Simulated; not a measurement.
With PBE (plane waves, PAW), WS$_{2}$ in the hexagonal phase (P6_3/mmc; W on 2c, S on 4f) relaxes to a = 3.188 Å, c = 14.861 Å. W has 6 nearest neighbours from 2.42 Å (trigonal prismatic); S has 3 nearest neighbours from 2.42 Å (trigonal pyramidal). Against the elements it lies at -0.83 eV/atom, with no fitted shifts.

The Kohn–Sham gap is 1.63 eV (indirect). The valence maximum lies at Γ and the conduction minimum on the H–K line, 95 % of the way from H (4 equivalent valleys).

Measured, for comparison: gap (eV) 1.35 [bulk 2H; room temperature; as given in Carlos M. O. Bastos, Rafael Besse, Juarez L. F. Da Silva et al., Physical Review Materials (2019), arXiv:1903.08112] against 1.63 (no spin–orbit coupling); a (Å) 3.153 [room temperature; 300 K; as given in arXiv:1605.07067] against 3.188; c (Å) 12.323 [room temperature; 300 K; as given in arXiv:1605.07067] against 14.861 (so far off that another phase or state, or a fault of the measured value, is possible). The calculation is for a static lattice.

Symmetry was held in the PBE relaxation. The run is not spin-polarised. The volume lies over 15 % above that of the usual cell of this phase: another minimum, or an error of the functional. A crystal of weakly bound layers computed without a dispersion correction: the cell and the soft elastic constants depend strongly on that. The references are the lowest solids computed at this level, not always the standard phases. Scalar-relativistic: spin–orbit coupling is off unless named, which matters more the heavier the elements.

Potentials: the later of the program's two PAW sets.
